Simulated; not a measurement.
**SiN+ (triplet): from Hartree-Fock to the top rungs at distance Si1–N2 = 1.785 Å, cc-pVDZ**

How much of the correlation energy of SiN+ (triplet) does each wave-function method recover here?

The runs use an electronic-structure code, Gaussian basis; cc-pVDZ, core rule «outside noble gas», up to 6 orbitals frozen.

The runs, in order: UHF; CCSD(T) on ROHF; CCSD(T) on UHF; BCCD(T) on ROHF; CISD as a restricted active space (open shells left free, so some higher excitations enter); CCSDT(Q) on ROHF; CCSDT(Q) on UHF; CCSDTQ on ROHF; CCSDTQ on UHF; CASSCF and MRCISD+Q, 4 electrons in 4 orbitals; CASSCF and NEVPT2, 4 electrons in 4 orbitals; CASSCF and MRCISD+Q, 8 electrons in 8 orbitals; CASSCF and NEVPT2, 8 electrons in 8 orbitals; Full CI.

1 further run of the same task is left out (for a known fault of the program). Runs told in other sessions of the task aren't counted.

## (1) The system

The geometry derives from a PBE0/def2-TZVP stationary point (not a proven minimum). One bond is set to the value named and the two fragments are kept rigid.

2 atoms, charge 1, spin multiplicity 3.

Atoms are counted from 1 here; the program's logs count them from 0.

Bond lengths: Si1–N2 1.785 Å.

In the tables R marks a restricted open-shell determinant and U an unrestricted one; 'pair' is the active space of 4 electrons in 4 orbitals; 'valence' is the active space of 8 electrons in 8 orbitals; energies count from the table's Hartree-Fock row.

## (2) UHF

The input, in.yaml:

```yaml
crystal:
  periodic: [false, false, false]
  atoms:
    - {symbol: Si, position_ang: [0.000000, 0.000000, 0.000000]}
    - {symbol: N, position_ang: [0.000000, 0.000000, 1.785400]}
basis:
  gaussian: {orbitals: cc-pVDZ}
total_charge: 1
magnetization: {spin_polarized: true, initial_magnetization: 2}
hamiltonian: {xc: hf}
output: {orbitals: {seedname: orbitals}}
```

On the command line:

```sh
$ dft run in.yaml --threads 1 --pin off --events-out ev --progress --plain --max-ram 4096MiB --backend cpu
```

The program printed:

```text
Functional definition: HF
  name "HF"
  cite "Fock, Z. Phys. 61, 126 (1930) doi:10.1007/BF01340294"
  parent pbe
  exchange = exact_x
  correlation = 0
321 factors; integrals over basis functions are off by at most 6.2e-4 eV
mean field evaluation 1: about -9322.9564 eV, gradient 3.6e1 eV
mean field evaluation 2: about -9322.9598 eV, gradient 3.6e1 eV
mean field evaluation 4: about -9331.4194 eV, gradient 4.3e0 eV
mean field evaluation 8: about -9332.3326 eV, gradient 8.7e-1 eV
mean field evaluation 16: about -9332.4590 eV, gradient 2.6e-5 eV
mean field evaluation 32: about -9332.9748 eV, gradient 2.1e-5 eV
mean field evaluation 64: about -9327.4005 eV, gradient 1.6e1 eV
mean field evaluation 96: about -9320.3325 eV, gradient 1.6e1 eV
mean field evaluation 128: about -9332.9481 eV, gradient 1.3e0 eV
mean field evaluation 160: about -9328.0467 eV, gradient 1.0e1 eV
mean field evaluation 192: about -9332.1193 eV, gradient 1.7e0 eV
mean field -9332.97481285 eV, -342.9804982545 hartree, gradient 1.0e-6 eV, S^2 2.014171; 3 other end points of the search recorded, 0 dependent functions left out
reference -9332.97481285 eV, -342.9804982545 hartree; 11, 9 occupied and 21, 23 virtual orbitals, 321 factors
Total energy: -9332.97481285 eV, -342.9804982545 hartree
```

Run time: 0.45 s. Hardware: 1 thread of AMD EPYC 7R13, shared host.

From the report: ⟨S²⟩ of the determinant 2.014 (pure triplet: 2.00).

## (3) CCSD(T) on ROHF

The input, in.yaml:

```yaml
crystal:
  periodic: [false, false, false]
  atoms:
    - {symbol: Si, position_ang: [0.000000, 0.000000, 0.000000]}
    - {symbol: N, position_ang: [0.000000, 0.000000, 1.785400]}
basis:
  gaussian: {orbitals: cc-pVDZ}
total_charge: 1
magnetization: {spin_polarized: false, initial_magnetization: 2}
correlation: {method: ccsd_t, electrons: outside_noble_gas}
output: {forces: true}
```

Same command.

The program printed, cut to the lines that bear on the results:

```text
Functional definition: HF
  name "HF"
  cite "Fock, Z. Phys. 61, 126 (1930) doi:10.1007/BF01340294"
  parent pbe
[...]
321 factors; integrals over basis functions are off by at most 6.2e-4 eV
[...]
mean field -9332.83646776 eV, -342.9754141663 hartree, gradient 1.6e-6 eV, S^2 2.000000; 14 other end points of the search recorded, 0 dependent functions left out
[...]
determinant -9332.83646776 eV, -342.9754141663 hartree, with singles and doubles -9337.91240797 eV, -343.1619515286 hartree
determinant -9331.95983944 eV, -342.9431986699 hartree, with singles and doubles -9337.58938070 eV, -343.1500804955 hartree
determinant -9326.51478697 eV, -342.7430966824 hartree, with singles and doubles -9333.45971973 eV, -342.9983182538 hartree
determinant -9322.82891199 eV, -342.6076432752 hartree, with singles and doubles -9328.33068302 eV, -342.8098296314 hartree
determinant -9332.83646776 eV, -342.9754141663 hartree, with singles and doubles -9337.91266756 eV, -343.1619610684 hartree
determinant -9331.95983944 eV, -342.9431986699 hartree, with singles and doubles -9337.59761702 eV, -343.1503831743 hartree
[...]
6 core orbitals not correlated: weight in the atoms' cores, before any rotation towards them, 1.000 or more for the frozen orbitals, at most 0.000 for the correlated occupied ones
reference -9332.83646776 eV, -342.9754141663 hartree; 5, 3 occupied and 21, 23 virtual orbitals, 321 factors
second order -4.08153829 eV of doubles, -0.08460025 eV of singles
cycle   1  -5.07619579 eV  change    4.0e-6 eV  update   1.6e-6
[...]
cycle   4  -5.07619248 eV  change   -4.7e-7 eV  update   1.6e-7
perturbative correction -0.13620285 eV, -0.0050053625 hartree
[...]
Total energy: -9338.04886309 eV, -343.1669661617 hartree
Atom 0 at     0.000000     0.000000     0.000000 Å, force     0.000000    -0.000000    -1.002107 eV/Å
Atom 1 at     0.000000     0.000000     1.785400 Å, force     0.000000     0.000000     1.002107 eV/Å
Dipole moment:    -0.000000    -0.000000    -0.536814 e Å
```

Run time: 2.4 s. Hardware: 1 thread of AMD EPYC 7R13, shared host.

From the report: correlation -5.2124 eV; T1 0.027; largest double amplitude 0.06.

## (4) CCSD(T) on UHF

in.yaml, as its differences from that of step 3:

```diff
@@ -8,3 +8,3 @@
 total_charge: 1
-magnetization: {spin_polarized: false, initial_magnetization: 2}
+magnetization: {spin_polarized: true, initial_magnetization: 2}
 correlation: {method: ccsd_t, electrons: outside_noble_gas}
```

Same command.

The program printed, cut to the lines that bear on the results:

```text
Functional definition: HF
  name "HF"
  cite "Fock, Z. Phys. 61, 126 (1930) doi:10.1007/BF01340294"
  parent pbe
[...]
321 factors; integrals over basis functions are off by at most 6.2e-4 eV
[...]
mean field -9332.97481285 eV, -342.9804982545 hartree, gradient 9.3e-7 eV, S^2 2.014171; 13 other end points of the search recorded, 0 dependent functions left out
determinant -9332.97481285 eV, -342.9804982545 hartree, with singles and doubles -9337.91623027 eV, -343.1620919955 hartree
determinant -9332.45902626 eV, -342.9615434473 hartree, with singles and doubles -9337.60244610 eV, -343.1505606398 hartree
determinant -9329.82905091 eV, -342.8648936356 hartree, with singles and doubles -9334.27245725 eV, -343.0281858069 hartree
determinant -9329.66556018 eV, -342.8588854621 hartree, with singles and doubles -9334.19095752 eV, -343.0251907470 hartree
determinant -9332.97481285 eV, -342.9804982545 hartree, with singles and doubles -9337.91656024 eV, -343.1621041215 hartree
determinant -9332.45902626 eV, -342.9615434473 hartree, with singles and doubles -9337.62192281 eV, -343.1512763958 hartree
6 core orbitals not correlated: weight in the atoms' cores, before any rotation towards them, 1.000 or more for the frozen orbitals, at most 0.000 for the correlated occupied ones
reference -9332.97481285 eV, -342.9804982545 hartree; 5, 3 occupied and 21, 23 virtual orbitals, 321 factors
second order -4.02319704 eV of doubles, -0.00000000 eV of singles
cycle   1  -4.94174300 eV  change    4.4e-6 eV  update   2.1e-6
[...]
cycle   5  -4.94173896 eV  change   -1.5e-7 eV  update   7.6e-8
perturbative correction -0.13341190 eV, -0.0049027968 hartree
[...]
Total energy: -9338.04996371 eV, -343.1670066087 hartree
Atom 0 at     0.000000     0.000000     0.000000 Å, force    -0.000000     0.000000    -1.000887 eV/Å
Atom 1 at     0.000000     0.000000     1.785400 Å, force    -0.000000    -0.000000     1.000887 eV/Å
Dipole moment:     0.000000     0.000000    -0.536866 e Å
```

Run time: 2.9 s. Hardware: 1 thread of AMD EPYC 7R13, shared host.

From the report: ⟨S²⟩ of the determinant 2.014 (pure triplet: 2.00); correlation -5.0752 eV; T1 0.025; largest double amplitude 0.06.

## (5) BCCD(T) on ROHF

The input, in.yaml:

```yaml
crystal:
  periodic: [false, false, false]
  atoms:
    - {symbol: Si, position_ang: [0.000000, 0.000000, 0.000000]}
    - {symbol: N, position_ang: [0.000000, 0.000000, 1.785400]}
basis:
  gaussian: {orbitals: cc-pVDZ}
total_charge: 1
magnetization: {spin_polarized: false, initial_magnetization: 2}
correlation: {method: bccd_t, electrons: outside_noble_gas}
```

Same command.

The program printed, cut to the lines that bear on the results:

```text
Functional definition: HF
  name "HF"
  cite "Fock, Z. Phys. 61, 126 (1930) doi:10.1007/BF01340294"
  parent pbe
[...]
321 factors; integrals over basis functions are off by at most 6.2e-4 eV
[...]
mean field -9332.83646776 eV, -342.9754141663 hartree, gradient 1.6e-6 eV, S^2 2.000000; 14 other end points of the search recorded, 0 dependent functions left out
[...]
determinant -9332.83646776 eV, -342.9754141663 hartree, with singles and doubles -9337.91240797 eV, -343.1619515286 hartree
determinant -9331.95983944 eV, -342.9431986699 hartree, with singles and doubles -9337.58938070 eV, -343.1500804955 hartree
determinant -9326.51478697 eV, -342.7430966824 hartree, with singles and doubles -9333.45971973 eV, -342.9983182538 hartree
determinant -9322.82891199 eV, -342.6076432752 hartree, with singles and doubles -9328.33068302 eV, -342.8098296314 hartree
determinant -9332.83646776 eV, -342.9754141663 hartree, with singles and doubles -9337.91266756 eV, -343.1619610684 hartree
determinant -9331.95983944 eV, -342.9431986699 hartree, with singles and doubles -9337.59761702 eV, -343.1503831743 hartree
[...]
6 core orbitals not correlated: weight in the atoms' cores, before any rotation towards them, 1.000 or more for the frozen orbitals, at most 0.000 for the correlated occupied ones
reference -9332.83646776 eV, -342.9754141663 hartree; 5, 3 occupied and 21, 23 virtual orbitals, 321 factors
second order -4.08153829 eV of doubles, -0.08460025 eV of singles
cycle   1  -5.06518314 eV  change    1.1e-2 eV  update   1.0e-2
[...]
cycle   9  -5.06185370 eV  change    5.5e-6 eV  update   5.3e-6
perturbative correction -0.14979252 eV, -0.0055047734 hartree
Total energy: -9338.04811397 eV, -343.1669386320 hartree
```

Wall time 2.4 s (1 thread of AMD EPYC 7R13, shared host).

From the report: correlation -5.2116 eV; largest double amplitude 0.06.

## (6) CISD as a restricted active space (open shells left free, so some higher excitations enter)

in.yaml, as its differences from that of step 5:

```diff
@@ -9,2 +9,2 @@
 magnetization: {spin_polarized: false, initial_magnetization: 2}
-correlation: {method: bccd_t, electrons: outside_noble_gas}
+correlation: {active_space: {ras: {orbitals: [3, 2, 21], electrons: 8, max_holes: 2, max_particles: 2}, fixed_orbitals: true}}
```

Same command.

The program printed, cut to the lines that bear on the results:

```text
Functional definition: HF
  name "HF"
  cite "Fock, Z. Phys. 61, 126 (1930) doi:10.1007/BF01340294"
  parent pbe
[...]
321 factors; integrals over basis functions are off by at most 6.2e-4 eV
[...]
mean field -9332.83646776 eV, -342.9754141663 hartree, gradient 1.6e-6 eV, S^2 2.000000; 14 other end points of the search recorded, 0 dependent functions left out
reference -9332.83646776 eV, -342.9754141663 hartree; 11, 9 occupied and 21, 23 virtual orbitals, 321 factors
state -9337.62769150 eV, -343.1514883912 hartree
Total energy: -9337.62769150 eV, -343.1514883912 hartree
```

Run time: 1.2 s. Hardware: 1 thread of AMD EPYC 7R13, shared host.

From the report: 9,528 determinants.

## (7) CCSDT(Q) on ROHF

in.yaml, as its differences from that of step 6:

```diff
@@ -9,2 +9,2 @@
 magnetization: {spin_polarized: false, initial_magnetization: 2}
-correlation: {active_space: {ras: {orbitals: [3, 2, 21], electrons: 8, max_holes: 2, max_particles: 2}, fixed_orbitals: true}}
+correlation: {method: ccsdt_q, electrons: outside_noble_gas}
```

The command is unchanged.

The program printed, cut to the lines that bear on the results:

```text
Functional definition: HF
  name "HF"
  cite "Fock, Z. Phys. 61, 126 (1930) doi:10.1007/BF01340294"
  parent pbe
[...]
577 factors; integrals over basis functions are off by at most 1.3e-7 eV
[...]
mean field -9332.83650436 eV, -342.9754155115 hartree, gradient 1.6e-6 eV, S^2 2.000000; 14 other end points of the search recorded, 0 dependent functions left out
[...]
determinant -9332.83650436 eV, -342.9754155115 hartree, with singles and doubles -9337.91245360 eV, -343.1619532055 hartree
determinant -9331.95987295 eV, -342.9431999012 hartree, with singles and doubles -9337.58941998 eV, -343.1500819389 hartree
determinant -9326.51484194 eV, -342.7430987025 hartree, with singles and doubles -9333.45975443 eV, -342.9983195290 hartree
determinant -9322.82896379 eV, -342.6076451789 hartree, with singles and doubles -9328.33072770 eV, -342.8098312732 hartree
determinant -9332.83650436 eV, -342.9754155115 hartree, with singles and doubles -9337.91271373 eV, -343.1619627651 hartree
determinant -9331.95987295 eV, -342.9431999012 hartree, with singles and doubles -9337.59765667 eV, -343.1503846317 hartree
6 core orbitals not correlated: weight in the atoms' cores, before any rotation towards them, 1.000 or more for the frozen orbitals, at most 0.000 for the correlated occupied ones
reference -9332.83650436 eV, -342.9754155115 hartree; 5, 3 occupied and 21, 23 virtual orbitals, 577 factors
second order -4.08155120 eV of doubles, -0.08459993 eV of singles
cycle   1  -4.76799960 eV  change   -6.0e-1 eV  update   8.3e-2
[...]
cycle  19  -5.24427734 eV  change    7.2e-7 eV  update   6.3e-7
perturbative correction -0.00975539 eV, -0.0003585042 hartree
Total energy: -9338.09053710 eV, -343.1684976532 hartree
```

It took 6 s on 1 thread of AMD EPYC 7R13, shared host.

From the report: correlation -5.2540 eV; T1 0.027; largest double amplitude 0.07.

## (8) CCSDT(Q) on UHF

in.yaml, as its differences from that of step 7:

```diff
@@ -8,3 +8,3 @@
 total_charge: 1
-magnetization: {spin_polarized: false, initial_magnetization: 2}
+magnetization: {spin_polarized: true, initial_magnetization: 2}
 correlation: {method: ccsdt_q, electrons: outside_noble_gas}
```

Launched as before.

The program printed, cut to the lines that bear on the results:

```text
Functional definition: HF
  name "HF"
  cite "Fock, Z. Phys. 61, 126 (1930) doi:10.1007/BF01340294"
  parent pbe
[...]
577 factors; integrals over basis functions are off by at most 1.3e-7 eV
[...]
mean field -9332.97484913 eV, -342.9804995878 hartree, gradient 2.2e-6 eV, S^2 2.014171; 13 other end points of the search recorded, 0 dependent functions left out
determinant -9332.97484913 eV, -342.9804995878 hartree, with singles and doubles -9337.91627628 eV, -343.1620936864 hartree
determinant -9332.45905832 eV, -342.9615446253 hartree, with singles and doubles -9337.60248417 eV, -343.1505620390 hartree
determinant -9329.82910228 eV, -342.8648955235 hartree, with singles and doubles -9334.27251461 eV, -343.0281879146 hartree
determinant -9329.66561224 eV, -342.8588873754 hartree, with singles and doubles -9334.19101822 eV, -343.0251929776 hartree
determinant -9332.97484913 eV, -342.9804995878 hartree, with singles and doubles -9337.91660661 eV, -343.1621058256 hartree
determinant -9332.45905832 eV, -342.9615446253 hartree, with singles and doubles -9337.62196283 eV, -343.1512778665 hartree
6 core orbitals not correlated: weight in the atoms' cores, before any rotation towards them, 1.000 or more for the frozen orbitals, at most 0.000 for the correlated occupied ones
reference -9332.97484913 eV, -342.9804995878 hartree; 5, 3 occupied and 21, 23 virtual orbitals, 577 factors
second order -4.02321047 eV of doubles, -0.00000000 eV of singles
cycle   1  -4.61938380 eV  change   -6.0e-1 eV  update   8.4e-2
[...]
cycle  19  -5.10710809 eV  change    9.7e-7 eV  update   6.5e-7
perturbative correction -0.01108021 eV, -0.0004071902 hartree
Total energy: -9338.09303742 eV, -343.1685895385 hartree
```

Run time: 5.5 s. Hardware: 1 thread of AMD EPYC 7R13, shared host.

From the report: ⟨S²⟩ of the determinant 2.014 (pure triplet: 2.00); correlation -5.1182 eV; T1 0.026; largest double amplitude 0.07.

## (9) CCSDTQ on ROHF

in.yaml, as its differences from that of step 8:

```diff
@@ -8,3 +8,3 @@
 total_charge: 1
-magnetization: {spin_polarized: true, initial_magnetization: 2}
-correlation: {method: ccsdt_q, electrons: outside_noble_gas}
+magnetization: {spin_polarized: false, initial_magnetization: 2}
+correlation: {method: ccsdtq, electrons: outside_noble_gas}
```

On the command line:

```sh
$ dft run in.yaml --threads 2 --pin off --events-out ev --progress --plain --max-ram 24576MiB --backend cuda --devices 0, --max-vram 18GiB
```

The program printed, cut to the lines that bear on the results:

```text
Functional definition: HF
  name "HF"
  cite "Fock, Z. Phys. 61, 126 (1930) doi:10.1007/BF01340294"
  parent pbe
[...]
577 factors; integrals over basis functions are off by at most 1.3e-7 eV
[...]
mean field -9332.83650436 eV, -342.9754155115 hartree, gradient 8.5e-7 eV, S^2 2.000000; 14 other end points of the search recorded, 0 dependent functions left out
[...]
determinant -9332.83650436 eV, -342.9754155115 hartree, with singles and doubles -9337.91245217 eV, -343.1619531529 hartree
determinant -9331.95987295 eV, -342.9431999012 hartree, with singles and doubles -9337.58941878 eV, -343.1500818948 hartree
determinant -9326.51484194 eV, -342.7430987025 hartree, with singles and doubles -9333.45975114 eV, -342.9983194081 hartree
determinant -9322.82896379 eV, -342.6076451789 hartree, with singles and doubles -9328.33072885 eV, -342.8098313156 hartree
determinant -9332.83650436 eV, -342.9754155115 hartree, with singles and doubles -9337.91271194 eV, -343.1619626993 hartree
determinant -9331.95987295 eV, -342.9431999012 hartree, with singles and doubles -9337.59765539 eV, -343.1503845847 hartree
6 core orbitals not correlated: weight in the atoms' cores, before any rotation towards them, 1.000 or more for the frozen orbitals, at most 0.000 for the correlated occupied ones
reference -9332.83650436 eV, -342.9754155115 hartree; 5, 3 occupied and 21, 23 virtual orbitals, 577 factors
second order -4.08155120 eV of doubles, -0.08459993 eV of singles
cycle   1  -4.76800077 eV  change   -6.0e-1 eV  update   8.3e-2
[...]
cycle  22  -5.25516235 eV  change   -3.5e-7 eV  update   5.3e-7
Total energy: -9338.09166671 eV, -343.1685391657 hartree
```

Wall time 15 s (1 × H100 (card shared with other runs) with 2 threads of AMD EPYC 7R13, shared host); peak host memory 0.83 GiB.

From the report: correlation -5.2552 eV; T1 0.027; largest double amplitude 0.07.

## (10) CCSDTQ on UHF

in.yaml, as its differences from that of step 9:

```diff
@@ -8,3 +8,3 @@
 total_charge: 1
-magnetization: {spin_polarized: false, initial_magnetization: 2}
+magnetization: {spin_polarized: true, initial_magnetization: 2}
 correlation: {method: ccsdtq, electrons: outside_noble_gas}
```

Same command.

The program printed, cut to the lines that bear on the results:

```text
Functional definition: HF
  name "HF"
  cite "Fock, Z. Phys. 61, 126 (1930) doi:10.1007/BF01340294"
  parent pbe
[...]
577 factors; integrals over basis functions are off by at most 1.3e-7 eV
[...]
mean field -9332.97484913 eV, -342.9804995878 hartree, gradient 1.8e-6 eV, S^2 2.014171; 13 other end points of the search recorded, 0 dependent functions left out
determinant -9332.97484913 eV, -342.9804995878 hartree, with singles and doubles -9337.91627499 eV, -343.1620936390 hartree
determinant -9332.45905832 eV, -342.9615446253 hartree, with singles and doubles -9337.60248263 eV, -343.1505619825 hartree
determinant -9329.82910228 eV, -342.8648955235 hartree, with singles and doubles -9334.27251126 eV, -343.0281877918 hartree
determinant -9329.66561224 eV, -342.8588873754 hartree, with singles and doubles -9334.19101444 eV, -343.0251928387 hartree
determinant -9332.97484913 eV, -342.9804995878 hartree, with singles and doubles -9337.91660487 eV, -343.1621057617 hartree
determinant -9332.45905832 eV, -342.9615446253 hartree, with singles and doubles -9337.62195901 eV, -343.1512777260 hartree
6 core orbitals not correlated: weight in the atoms' cores, before any rotation towards them, 1.000 or more for the frozen orbitals, at most 0.000 for the correlated occupied ones
reference -9332.97484913 eV, -342.9804995878 hartree; 5, 3 occupied and 21, 23 virtual orbitals, 577 factors
second order -4.02321047 eV of doubles, -0.00000000 eV of singles
cycle   1  -4.61938490 eV  change   -6.0e-1 eV  update   8.4e-2
[...]
cycle  22  -5.11771800 eV  change   -4.1e-7 eV  update   5.9e-7
Total energy: -9338.09256713 eV, -343.1685722556 hartree
```

Wall time 28 s (1 × H100 (card shared with other runs) with 2 threads of AMD EPYC 7R13, shared host); peak host memory 0.83 GiB.

From the report: ⟨S²⟩ of the determinant 2.014 (pure triplet: 2.00); correlation -5.1177 eV; T1 0.025; largest double amplitude 0.07.

[end of part 1 of 2]
